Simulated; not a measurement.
# CN (doublet): the correlation ladder at distance N1–C2 = 1.040 Å, 6-31G, part 2 of 2

Gaussian basis; 6-31G, core rule «outside noble gas», up to 2 orbitals frozen.

**14. CASSCF and MRCISD+Q, 9 electrons in 8 orbitals**

File in.yaml:

```yaml
crystal:
  periodic: [false, false, false]
  atoms:
    - {symbol: N, position_ang: [0.000000, 0.000000, 0.000000]}
    - {symbol: C, position_ang: [0.000000, 0.000000, 1.040000]}
basis:
  gaussian: {orbitals: 6-31G}
magnetization: {spin_polarized: false, initial_magnetization: 1}
correlation: {method: fic_mrcisd_q, electrons: outside_noble_gas, active_space: {window: {electrons: 9, orbitals: 8}, shells: [{species: C, l: s, shell: 2}, {species: C, l: p, shell: 2}, {species: "N", l: s, shell: 2}, {species: "N", l: p, shell: 2}]}}
```

On the command line:

```console
dft run in.yaml --threads 1 --pin off --events-out ev --progress --plain --max-ram 2393MiB
```

The log of the run, shortened:

```text
Functional definition: HF
  name "HF"
  cite "Fock, Z. Phys. 61, 126 (1930) doi:10.1007/BF01340294"
  parent pbe
[...]
406 factors; integrals over basis functions are off by at most 3.5e-8 eV
[...]
mean field -2506.22792214 eV, -92.1021773564 hartree, gradient 3.2e-6 eV, S^2 0.750000; 5 other end points of the search recorded, 0 dependent functions left out
reference -2506.22792214 eV, -92.1021773564 hartree; 7, 6 occupied and 11, 12 virtual orbitals, 406 factors
state -2509.86702106 eV, -92.2359117748 hartree
contracted CI cycle   1: correlation 0.00000000 eV, 0.0000000000 hartree, residual 1.07e1 eV
contracted CI cycle   2: correlation -1.51424824 eV, -0.0556475966 hartree, residual 2.07e0 eV
contracted CI cycle   3: correlation -1.56756235 eV, -0.0576068537 hartree, residual 4.47e-1 eV
contracted CI cycle   4: correlation -1.57029070 eV, -0.0577071188 hartree, residual 1.06e-1 eV
contracted CI cycle   5: correlation -1.57044032 eV, -0.0577126171 hartree, residual 2.63e-2 eV
contracted CI cycle   6: correlation -1.57044865 eV, -0.0577129235 hartree, residual 6.33e-3 eV
contracted CI cycle   7: correlation -1.57044912 eV, -0.0577129406 hartree, residual 1.31e-3 eV
state -2509.86702106 eV, -92.2359117748 hartree; corrected -2511.47594156 eV, -92.2950385128 hartree
Total energy: -2511.47594156 eV, -92.2950385128 hartree
Checks for a lower state left out: starts, orbital_swaps
```

Wall time 3.3 s (1 thread of Arm Neoverse V1, shared host).

From the report: 1,000 determinants; active occupations 1.99, 1.97, 1.94, 1.94, 1.01, 0.07, 0.07, 0.01.

**15. CASSCF and NEVPT2, 9 electrons in 8 orbitals**

File in.yaml:

```yaml
crystal:
  periodic: [false, false, false]
  atoms:
    - {symbol: N, position_ang: [0.000000, 0.000000, 0.000000]}
    - {symbol: C, position_ang: [0.000000, 0.000000, 1.040000]}
basis:
  gaussian: {orbitals: 6-31G}
magnetization: {spin_polarized: false, initial_magnetization: 1}
correlation: {method: sc_nevpt2, electrons: outside_noble_gas, active_space: {window: {electrons: 9, orbitals: 8}, shells: [{species: C, l: s, shell: 2}, {species: C, l: p, shell: 2}, {species: "N", l: s, shell: 2}, {species: "N", l: p, shell: 2}]}}
```

Launched as before.

The log of the run:

```text
Functional definition: HF
  name "HF"
  cite "Fock, Z. Phys. 61, 126 (1930) doi:10.1007/BF01340294"
  parent pbe
  exchange = exact_x
  correlation = 0
406 factors; integrals over basis functions are off by at most 3.5e-8 eV
mean field evaluation 1: about -2504.3182 eV, gradient 2.3e1 eV
mean field evaluation 2: about -2504.3329 eV, gradient 2.3e1 eV
mean field evaluation 4: about -2505.7060 eV, gradient 5.9e0 eV
mean field evaluation 8: about -2506.2271 eV, gradient 3.5e-1 eV
mean field evaluation 16: about -2504.3894 eV, gradient 1.2e0 eV
mean field evaluation 32: about -2504.4018 eV, gradient 2.2e-4 eV
mean field -2506.22792214 eV, -92.1021773564 hartree, gradient 3.2e-6 eV, S^2 0.750000; 5 other end points of the search recorded, 0 dependent functions left out
reference -2506.22792214 eV, -92.1021773564 hartree; 7, 6 occupied and 11, 12 virtual orbitals, 406 factors
state -2509.86702106 eV, -92.2359117748 hartree
state -2509.86702106 eV, -92.2359117748 hartree; corrected -2511.06911573 eV, -92.2800879394 hartree
Total energy: -2511.06911573 eV, -92.2800879394 hartree
Checks for a lower state left out: starts, orbital_swaps
```

Wall time 2.2 s (1 thread of Arm Neoverse V1, shared host).

From the report: 1,000 determinants; active occupations 1.99, 1.97, 1.94, 1.94, 1.01, 0.07, 0.07, 0.01.

**16. Full CI**

File in.yaml:

```yaml
crystal:
  periodic: [false, false, false]
  atoms:
    - {symbol: N, position_ang: [0.000000, 0.000000, 0.000000]}
    - {symbol: C, position_ang: [0.000000, 0.000000, 1.040000]}
basis:
  gaussian: {orbitals: 6-31G}
magnetization: {spin_polarized: false, initial_magnetization: 1}
correlation: {method: fci, electrons: outside_noble_gas}
```

Same command.

The log of the run, shortened:

```text
Functional definition: HF
  name "HF"
  cite "Fock, Z. Phys. 61, 126 (1930) doi:10.1007/BF01340294"
  parent pbe
[...]
406 factors; integrals over basis functions are off by at most 3.5e-8 eV
[...]
mean field -2506.22792214 eV, -92.1021773564 hartree, gradient 3.2e-6 eV, S^2 0.750000; 5 other end points of the search recorded, 0 dependent functions left out
[...]
determinant -2506.22792214 eV, -92.1021773564 hartree, with singles and doubles -2511.30053118 eV, -92.2885923002 hartree
determinant -2504.40179432 eV, -92.0350683968 hartree, with singles and doubles -2508.44866204 eV, -92.1837880422 hartree
2 core orbitals not correlated: weight in the atoms' cores, before any rotation towards them, 1.000 or more for the frozen orbitals, at most 0.000 for the correlated occupied ones
reference -2506.22792214 eV, -92.1021773564 hartree; 5, 4 occupied and 11, 12 virtual orbitals, 406 factors
state -2511.49181617 eV, -92.2956218940 hartree
Total energy: -2511.49181617 eV, -92.2956218940 hartree
```

Wall time 20 s (1 thread of Arm Neoverse V1, shared host); peak memory 0.27 GiB.

From the report: 1,989,600 determinants, symmetry A1.

**17. How many determinants matter**

Natural occupations of the FCI state about the gap (report; correlated orbitals 1 to 10): 1.987, 1.951, 1.928, 1.928, 1.015, 0.070, 0.070, 0.013, 0.012, 0.007. The count of effectively unpaired electrons, Σ n²(2 − n)², is 1.09; a single determinant of this spin has 1.

**18. Misses and costs**

The yardstick is full CI for this spin, exact in this basis with these frozen cores. Rows without a time come out of other runs: HF, MP2 and CCSD of CCSD(T), CCSDT of CCSDT(Q), CASSCF and MRCISD of the multireference runs. The times of RCCSD(T), UCCSD(T) include forces.

Differences are taken before rounding.

```csv
method,energy from the lowest RHF (kcal/mol),from FCI (kcal/mol),time
RHF,0.00,+121.39,
UHF,-6.15,+115.24,
RMP2,-109.91,+11.48,
UMP2,-105.20,+16.19,
CISD,-109.24,+12.15,0.73 s
RCCSD,-117.08,+4.30,
UCCSD,-117.17,+4.22,
RCCSD(T),-120.30,+1.08,0.79 s
UCCSD(T),-120.11,+1.28,1.2 s
BCCD(T),-120.33,+1.05,0.78 s
RCCSDT,-120.79,+0.60,
UCCSDT,-120.78,+0.61,
CISDTQ,-120.83,+0.56,3 s
RCCSDT(Q),-121.38,+0.01,3.4 s
UCCSDT(Q),-121.44,-0.05,3.5 s
RCCSDTQ,-121.32,+0.07,27 s
UCCSDTQ,-121.33,+0.06,31 s
CASSCF pair,-19.17,+102.22,
NEVPT2 pair,-110.70,+10.69,0.39 s
MRCISD pair,-111.53,+9.86,
MRCISD+Q pair,-119.48,+1.90,0.64 s
CASSCF valence,-83.92,+37.47,
NEVPT2 valence,-111.64,+9.75,2.2 s
MRCISD valence,-120.14,+1.25,
MRCISD+Q valence,-121.02,+0.37,3.3 s
FCI,-121.39,0,20 s
```

Among the levels timed on like hardware and quicker than the yardstick, those that no quicker one beats, quickest first: NEVPT2 pair (0.39 s, +10.69 kcal/mol); MRCISD+Q pair (0.64 s, +1.90 kcal/mol); BCCD(T) (0.78 s, +1.05 kcal/mol); CISDTQ (3 s, +0.56 kcal/mol); MRCISD+Q valence (3.3 s, +0.37 kcal/mol); RCCSDT(Q) (3.4 s, +0.01 kcal/mol).

**19. Summary of results**

The summary covers parts 1 to 2.

| quantity | value |
| --- | --- |
| FCI below the RHF energy | -5.2639 eV |
| RMP2 from FCI | +11.48 kcal/mol |
| UMP2 from FCI | +16.19 kcal/mol |
| RCCSD from FCI | +4.30 kcal/mol |
| RCCSD(T) from FCI | +1.08 kcal/mol |
| UCCSD(T) from FCI | +1.28 kcal/mol |
| RCCSDT(Q) from FCI | +0.01 kcal/mol |
| UCCSDT(Q) from FCI | -0.05 kcal/mol |
| NEVPT2 pair from FCI | +10.69 kcal/mol |
| MRCISD+Q pair from FCI | +1.90 kcal/mol |
| NEVPT2 valence from FCI | +9.75 kcal/mol |
| levels within 1 kcal/mol (43 meV) | RCCSDT, UCCSDT, CISDTQ, RCCSDT(Q), UCCSDT(Q), RCCSDTQ, UCCSDTQ, MRCISD+Q valence |
| T1 diagnostic | 0.051 |
| effectively unpaired electrons | 1.09 |

What this shows: RCCSD(T) misses by +1.08 kcal/mol, 0.9 % of the correlation energy. The occupations are near whole numbers, but T1 = 0.051 shows that the orbitals relax strongly. Of the multireference levels listed MRCISD+Q valence comes nearest in total energy (+0.37 kcal/mol), which doesn't show that its space is the better one. These misses are within one basis, not against nature; the frozen cores of restricted and unrestricted runs differ, which can shift their rows.

RCCSDT(Q) reaches 0.01 kcal/mol from the reference in 3.4 s, where FCI took 20 s; the quickest level in the cost chart, NEVPT2 pair, takes 0.39 s and misses by 10.69 kcal/mol.
